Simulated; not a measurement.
# PH− (doublet): from Hartree-Fock to the top rungs at distance P1–H2 = 1.161 Å, 6-31++G**

How much of the correlation energy of PH− (doublet) does each wave-function method recover here?

Method: 6-31++G**, core rule «outside noble gas», up to 5 orbitals frozen; program: unnamed code, Gaussian basis.

The runs, in order: UHF; CCSD(T) on ROHF; CCSD(T) on UHF; BCCD(T) on ROHF; CISD; CCSDT(Q) on ROHF; CCSDT(Q) on UHF; CASSCF and MRCISD+Q, 3 electrons in 3 orbitals; CASSCF and NEVPT2, 3 electrons in 3 orbitals; CASSCF and MRCISD+Q, 7 electrons in 5 orbitals; CASSCF and NEVPT2, 7 electrons in 5 orbitals; Full CI.

20 further runs of the same task are left out: 1 for a known fault of the program, 16 that didn't finish, 3 set aside as unsound or not needed.

### 1 The system

The geometry derives from a PBE0/def2-TZVPD stationary point (not a proven minimum). One bond is set to the value named and the two fragments are kept rigid.

2 atoms, charge -1, spin multiplicity 2.

Atoms are counted from 1 here; the program's logs count them from 0.

Bond lengths: P1–H2 1.161 Å.

In the tables R marks a restricted open-shell determinant and U an unrestricted one; 'pair' is the active space of 3 electrons in 3 orbitals; 'valence' is the active space of 7 electrons in 5 orbitals; energies count from the table's Hartree-Fock row.

### 2 UHF

in.yaml

```yaml
crystal:
  periodic: [false, false, false]
  atoms:
    - {symbol: P, position_ang: [0.000000, 0.000000, 0.000000]}
    - {symbol: H, position_ang: [0.000000, 0.000000, 1.161000]}
basis:
  gaussian: {orbitals: "6-31++G**"}
total_charge: -1
magnetization: {spin_polarized: true, initial_magnetization: 1}
hamiltonian: {xc: hf}
output: {orbitals: {seedname: orbitals}}
```

Run with:

```console
$ dft run in.yaml --threads 1 --pin off --events-out ev --progress --plain --max-ram 2393MiB
```

The log of the run:

```text
Functional definition: HF
  name "HF"
  cite "Fock, Z. Phys. 61, 126 (1930) doi:10.1007/BF01340294"
  parent pbe
  exchange = exact_x
  correlation = 0
253 factors; integrals over basis functions are off by at most 1.0e-3 eV
mean field evaluation 1: about -9284.1560 eV, gradient 8.6e0 eV
mean field evaluation 2: about -9284.1732 eV, gradient 8.6e0 eV
mean field evaluation 4: about -9284.9690 eV, gradient 9.6e-1 eV
mean field evaluation 8: about -9284.9883 eV, gradient 8.7e-3 eV
mean field evaluation 16: about -9284.5832 eV, gradient 3.9e0 eV
mean field evaluation 32: about -9281.7262 eV, gradient 3.1e0 eV
mean field evaluation 64: about -9272.8634 eV, gradient 1.1e1 eV
mean field -9284.98833519 eV, -341.2170277272 hartree, gradient 1.2e-5 eV, S^2 0.765174; 0 other end points of the search recorded, 0 dependent functions left out
reference -9284.98833519 eV, -341.2170277272 hartree; 9, 8 occupied and 20, 21 virtual orbitals, 253 factors
Total energy: -9284.98833519 eV, -341.2170277272 hartree
```

Run time: 0.66 s. Hardware: 1 thread of Arm Neoverse V2, shared host.

From the report: ⟨S²⟩ of the determinant 0.765 (pure doublet: 0.75).

### 3 CCSD(T) on ROHF

in.yaml

```yaml
crystal:
  periodic: [false, false, false]
  atoms:
    - {symbol: P, position_ang: [0.000000, 0.000000, 0.000000]}
    - {symbol: H, position_ang: [0.000000, 0.000000, 1.161000]}
basis:
  gaussian: {orbitals: "6-31++G**"}
total_charge: -1
magnetization: {spin_polarized: false, initial_magnetization: 1}
correlation: {method: ccsd_t, electrons: outside_noble_gas}
output: {forces: true}
```

Same command.

The log of the run (excerpt; [...] marks lines left out):

```text
Functional definition: HF
  name "HF"
  cite "Fock, Z. Phys. 61, 126 (1930) doi:10.1007/BF01340294"
  parent pbe
[...]
253 factors; integrals over basis functions are off by at most 1.0e-3 eV
[...]
mean field -9284.90436863 eV, -341.2139420130 hartree, gradient 5.0e-6 eV, S^2 0.750000; 3 other end points of the search recorded, 0 dependent functions left out
[...]
determinant -9284.90436863 eV, -341.2139420130 hartree, with singles and doubles -9288.13364909 eV, -341.3326158809 hartree
determinant -9281.59272448 eV, -341.0922413352 hartree, with singles and doubles -9284.84314237 eV, -341.2116919893 hartree
5 core orbitals not correlated: weight in the atoms' cores, before any rotation towards them, 1.000 or more for the frozen orbitals, at most 0.000 for the correlated occupied ones
reference -9284.90436863 eV, -341.2139420130 hartree; 4, 3 occupied and 20, 21 virtual orbitals, 253 factors
second order -2.65225043 eV of doubles, -0.04893737 eV of singles
cycle   1  -3.22943876 eV  change   -1.6e-4 eV  update   6.4e-4
[...]
cycle   8  -3.22970924 eV  change    2.4e-6 eV  update   8.8e-7
perturbative correction -0.08199762 eV, -0.0030133571 hartree
[...]
Total energy: -9288.21607550 eV, -341.3356449956 hartree
Atom 0 at     0.000000     0.000000     0.000000 Å, force     0.000000    -0.000000   -10.924499 eV/Å
Atom 1 at     0.000000     0.000000     1.161000 Å, force     0.000000    -0.000000    10.924499 eV/Å
Dipole moment:     0.000000     0.000000     0.287748 e Å
```

It took 0.72 s on 1 thread of Arm Neoverse V2, shared host.

From the report: correlation -3.3117 eV; T1 0.020; largest double amplitude 0.06.

### 4 CCSD(T) on UHF

in.yaml: that of step 3 with these lines changed.

```diff
@@ -8,3 +8,3 @@
 total_charge: -1
-magnetization: {spin_polarized: false, initial_magnetization: 1}
+magnetization: {spin_polarized: true, initial_magnetization: 1}
 correlation: {method: ccsd_t, electrons: outside_noble_gas}
```

Launched as before.

The log of the run (excerpt; [...] marks lines left out):

```text
Functional definition: HF
  name "HF"
  cite "Fock, Z. Phys. 61, 126 (1930) doi:10.1007/BF01340294"
  parent pbe
[...]
253 factors; integrals over basis functions are off by at most 1.0e-3 eV
[...]
mean field -9284.98833519 eV, -341.2170277272 hartree, gradient 9.6e-6 eV, S^2 0.765174; 14 other end points of the search recorded, 0 dependent functions left out
determinant -9284.98833519 eV, -341.2170277272 hartree, with singles and doubles -9288.13560214 eV, -341.3326876543 hartree
determinant -9283.48498885 eV, -341.1617807682 hartree, with singles and doubles -9286.21759441 eV, -341.2622021701 hartree
determinant -9282.98988498 eV, -341.1435860364 hartree, with singles and doubles -9285.86837098 eV, -341.2493684460 hartree
determinant -9282.61008203 eV, -341.1296285355 hartree, with singles and doubles -9285.31558250 eV, -341.2290538440 hartree
[...]
determinant -9281.55922047 eV, -341.0910100854 hartree, with singles and doubles -9284.30175879 eV, -341.1917965099 hartree
5 core orbitals not correlated: weight in the atoms' cores, before any rotation towards them, 1.000 or more for the frozen orbitals, at most 0.000 for the correlated occupied ones
reference -9284.98833519 eV, -341.2170277272 hartree; 4, 3 occupied and 20, 21 virtual orbitals, 253 factors
second order -2.61404732 eV of doubles, -0.00000000 eV of singles
cycle   1  -3.14741705 eV  change   -1.5e-4 eV  update   7.2e-4
[...]
cycle   8  -3.14773175 eV  change    1.5e-6 eV  update   7.3e-7
perturbative correction -0.07988691 eV, -0.0029357900 hartree
[...]
Total energy: -9288.21595385 eV, -341.3356405253 hartree
Atom 0 at     0.000000     0.000000     0.000000 Å, force     0.000000    -0.000000   -10.924374 eV/Å
Atom 1 at     0.000000     0.000000     1.161000 Å, force    -0.000000    -0.000000    10.924374 eV/Å
Dipole moment:    -0.000000     0.000000     0.287764 e Å
```

Run time: 1.4 s. Hardware: 1 thread of Arm Neoverse V2, shared host.

From the report: ⟨S²⟩ of the determinant 0.765 (pure doublet: 0.75); correlation -3.2276 eV; T1 0.015; largest double amplitude 0.06.

### 5 BCCD(T) on ROHF

in.yaml

```yaml
crystal:
  periodic: [false, false, false]
  atoms:
    - {symbol: P, position_ang: [0.000000, 0.000000, 0.000000]}
    - {symbol: H, position_ang: [0.000000, 0.000000, 1.161000]}
basis:
  gaussian: {orbitals: "6-31++G**"}
total_charge: -1
magnetization: {spin_polarized: false, initial_magnetization: 1}
correlation: {method: bccd_t, electrons: outside_noble_gas}
```

The command is unchanged.

The log of the run (excerpt; [...] marks lines left out):

```text
Functional definition: HF
  name "HF"
  cite "Fock, Z. Phys. 61, 126 (1930) doi:10.1007/BF01340294"
  parent pbe
[...]
253 factors; integrals over basis functions are off by at most 1.0e-3 eV
[...]
mean field -9284.90436863 eV, -341.2139420130 hartree, gradient 5.0e-6 eV, S^2 0.750000; 3 other end points of the search recorded, 0 dependent functions left out
[...]
determinant -9284.90436863 eV, -341.2139420130 hartree, with singles and doubles -9288.13364909 eV, -341.3326158809 hartree
determinant -9281.59272448 eV, -341.0922413352 hartree, with singles and doubles -9284.84314237 eV, -341.2116919893 hartree
5 core orbitals not correlated: weight in the atoms' cores, before any rotation towards them, 1.000 or more for the frozen orbitals, at most 0.000 for the correlated occupied ones
reference -9284.90436863 eV, -341.2139420130 hartree; 4, 3 occupied and 20, 21 virtual orbitals, 253 factors
second order -2.65225043 eV of doubles, -0.04893737 eV of singles
cycle   1  -3.22842335 eV  change    8.6e-4 eV  update   2.5e-3
[...]
cycle   8  -3.22779205 eV  change    8.1e-7 eV  update   3.0e-6
perturbative correction -0.08375133 eV, -0.0030778045 hartree
Total energy: -9288.21591200 eV, -341.3356389873 hartree
```

Wall time 0.6 s (1 thread of Arm Neoverse V2, shared host).

From the report: correlation -3.3115 eV; largest double amplitude 0.06.

### 6 CISD

in.yaml: that of step 5 with these lines changed.

```diff
@@ -9,2 +9,2 @@
 magnetization: {spin_polarized: false, initial_magnetization: 1}
-correlation: {method: bccd_t, electrons: outside_noble_gas}
+correlation: {active_space: {ras: {orbitals: [3, 1, 20], electrons: 7, max_holes: 2, max_particles: 2}, fixed_orbitals: true}}
```

Launched as before.

The log of the run:

```text
Functional definition: HF
  name "HF"
  cite "Fock, Z. Phys. 61, 126 (1930) doi:10.1007/BF01340294"
  parent pbe
  exchange = exact_x
  correlation = 0
253 factors; integrals over basis functions are off by at most 1.0e-3 eV
mean field evaluation 1: about -9284.0780 eV, gradient 1.2e1 eV
mean field evaluation 2: about -9284.0960 eV, gradient 1.2e1 eV
mean field evaluation 4: about -9284.8906 eV, gradient 1.1e0 eV
mean field evaluation 8: about -9284.9038 eV, gradient 2.2e-1 eV
mean field evaluation 16: about -9284.9040 eV, gradient 2.5e-1 eV
mean field -9284.90436863 eV, -341.2139420130 hartree, gradient 5.0e-6 eV, S^2 0.750000; 2 other end points of the search recorded, 0 dependent functions left out
reference -9284.90436863 eV, -341.2139420130 hartree; 9, 8 occupied and 20, 21 virtual orbitals, 253 factors
state -9288.01180688 eV, -341.3281382623 hartree
Total energy: -9288.01180688 eV, -341.3281382623 hartree
```

It took 0.54 s on 1 thread of Arm Neoverse V2, shared host.

From the report: 2,835 determinants.

### 7 CCSDT(Q) on ROHF

in.yaml: that of step 6 with these lines changed.

```diff
@@ -9,2 +9,2 @@
 magnetization: {spin_polarized: false, initial_magnetization: 1}
-correlation: {active_space: {ras: {orbitals: [3, 1, 20], electrons: 7, max_holes: 2, max_particles: 2}, fixed_orbitals: true}}
+correlation: {method: ccsdt_q, electrons: outside_noble_gas}
```

Launched as before.

The log of the run (excerpt; [...] marks lines left out):

```text
Functional definition: HF
  name "HF"
  cite "Fock, Z. Phys. 61, 126 (1930) doi:10.1007/BF01340294"
  parent pbe
[...]
421 factors; integrals over basis functions are off by at most 2.1e-7 eV
[...]
mean field -9284.90438084 eV, -341.2139424615 hartree, gradient 5.4e-6 eV, S^2 0.750000; 3 other end points of the search recorded, 0 dependent functions left out
[...]
determinant -9284.90438084 eV, -341.2139424615 hartree, with singles and doubles -9288.13367621 eV, -341.3326168774 hartree
determinant -9281.59273304 eV, -341.0922416496 hartree, with singles and doubles -9284.84317535 eV, -341.2116932015 hartree
5 core orbitals not correlated: weight in the atoms' cores, before any rotation towards them, 1.000 or more for the frozen orbitals, at most 0.000 for the correlated occupied ones
reference -9284.90438084 eV, -341.2139424615 hartree; 4, 3 occupied and 20, 21 virtual orbitals, 421 factors
second order -2.65227664 eV of doubles, -0.04893741 eV of singles
cycle   1  -3.09228098 eV  change   -3.9e-1 eV  update   5.5e-2
[...]
cycle  17  -3.32871216 eV  change   -4.3e-7 eV  update   3.6e-7
perturbative correction -0.00304888 eV, -0.0001120442 hartree
Total energy: -9288.23614188 eV, -341.3363824215 hartree
```

It took 3.2 s on 1 thread of Arm Neoverse V2, shared host.

From the report: correlation -3.3318 eV; T1 0.021; largest double amplitude 0.07.

### 8 CCSDT(Q) on UHF

in.yaml: that of step 7 with these lines changed.

```diff
@@ -8,3 +8,3 @@
 total_charge: -1
-magnetization: {spin_polarized: false, initial_magnetization: 1}
+magnetization: {spin_polarized: true, initial_magnetization: 1}
 correlation: {method: ccsdt_q, electrons: outside_noble_gas}
```

Same command.

The log of the run (excerpt; [...] marks lines left out):

```text
Functional definition: HF
  name "HF"
  cite "Fock, Z. Phys. 61, 126 (1930) doi:10.1007/BF01340294"
  parent pbe
[...]
421 factors; integrals over basis functions are off by at most 2.1e-7 eV
[...]
mean field -9284.98834764 eV, -341.2170281846 hartree, gradient 9.7e-6 eV, S^2 0.765174; 14 other end points of the search recorded, 0 dependent functions left out
determinant -9284.98834764 eV, -341.2170281846 hartree, with singles and doubles -9288.13562918 eV, -341.3326886479 hartree
determinant -9283.48499669 eV, -341.1617810561 hartree, with singles and doubles -9286.21761404 eV, -341.2622028916 hartree
determinant -9282.98989445 eV, -341.1435863846 hartree, with singles and doubles -9285.86839217 eV, -341.2493692245 hartree
determinant -9282.61009616 eV, -341.1296290547 hartree, with singles and doubles -9285.31559644 eV, -341.2290543562 hartree
[...]
determinant -9281.63590135 eV, -341.0938280558 hartree, with singles and doubles -9284.81520884 eV, -341.2106654512 hartree
determinant -9281.59804439 eV, -341.0924368384 hartree, with singles and doubles -9284.84424500 eV, -341.2117325104 hartree
determinant -9281.55923809 eV, -341.0910107331 hartree, with singles and doubles -9284.30170930 eV, -341.1917946909 hartree
5 core orbitals not correlated: weight in the atoms' cores, before any rotation towards them, 1.000 or more for the frozen orbitals, at most 0.000 for the correlated occupied ones
reference -9284.98834764 eV, -341.2170281846 hartree; 4, 3 occupied and 20, 21 virtual orbitals, 421 factors
second order -2.61407295 eV of doubles, -0.00000000 eV of singles
cycle   1  -3.00343813 eV  change   -3.9e-1 eV  update   5.5e-2
[...]
cycle  17  -3.24494559 eV  change   -5.4e-7 eV  update   3.7e-7
perturbative correction -0.00319649 eV, -0.0001174689 hartree
Total energy: -9288.23648972 eV, -341.3363952045 hartree
```

Wall time 3.8 s (1 thread of Arm Neoverse V2, shared host).

From the report: ⟨S²⟩ of the determinant 0.765 (pure doublet: 0.75); correlation -3.2481 eV; T1 0.016; largest double amplitude 0.07.

[end of part 1 of 2]
